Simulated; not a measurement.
## BAs: computed property card

BAs:
```yaml
crystal:
  lattice:
    - [0.00000, 2.40458, 2.40458]
    - [2.40458, 0.00000, 2.40458]
    - [2.40458, 2.40458, 0.00000]
  atoms:
    - { symbol: B, position: [0.25000, 0.25000, 0.25000] }
    - { symbol: As, position: [0.50000, 0.50000, 0.50000] }
```

Space group F-43m (No. 216), zinc blende; conventional cell a = 4.8092 Å, b = 4.8092 Å, c = 4.8092 Å, α = 90.00°, β = 90.00°, γ = 90.00°.

Method: DFT-PBE with PAW potentials. Structure relaxed to zero pressure with the same functional. Other levels are named where they apply.

**Cell and energy**

```yaml
volume_per_atom: 13.90 Å³
density: 5.12 g/cm³
Formation energy from the elements (no fitted shifts): -2.6 kJ/mol-atom
```

**Electronic structure**

```yaml
band_gap: 1.20 eV (indirect)
valence_band_maximum: at Γ
conduction_band_minimum: on the Γ–X line, 80 % of the way from Γ (6 equivalent valleys)
smallest_direct_gap_on_the_standard_path: 3.26 eV
electron_effective_mass: 0.22, 0.22, 1.1 mₑ (principal values)
Hole effective mass, band 1 of 3 at the edge: 0.24 along [100], 1.9 along [110], 0.57 along [111] (mₑ)
Hole effective mass, band 2 of 3 at the edge: 0.24 along [100], 0.24 along [110], 0.57 along [111] (mₑ)
Hole effective mass, band 3 of 3 at the edge: 0.21 along [100], 0.12 along [110], 0.10 along [111] (mₑ)
```

**Mechanics**

```yaml
Bulk modulus (Birch–Murnaghan fit): 131 GPa
Pressure derivative B′: 4.1
```

Measured values beside these (the calculation is for a static lattice, so differences also hold thermal and zero-point effects unless the basis says static lattice):

```tsv
quantity	measured	PBE	basis and source
gap (eV)	1.82	1.20 (no spin–orbit coupling)	indirect, absorption edge; room temperature; sources disagree; as given in Joon Sang Kang, Man Li, Huan Wu et al., Applied Physics Letters (2019), arXiv:1911.11281
a (Å)	4.777	4.809	room temperature; as given in M J Lucero, T M Henderson, G E Scuseria, Journal of Physics Condensed Matter (2012), arXiv:1111.4515
B₀ (GPa)	142	131	temperature not stated; as given in PMC11618452 (zinc blende boron arsenide), quoting Tian et al.
```

The cell was relaxed with PBE under the symmetry of its start. The volume moved by 20 % from the start of the relaxation. The references are the lowest solids computed at this level, not always the standard phases. Spin–orbit coupling is left out wherever it is not named.

Potentials: the later of the program's two PAW sets.
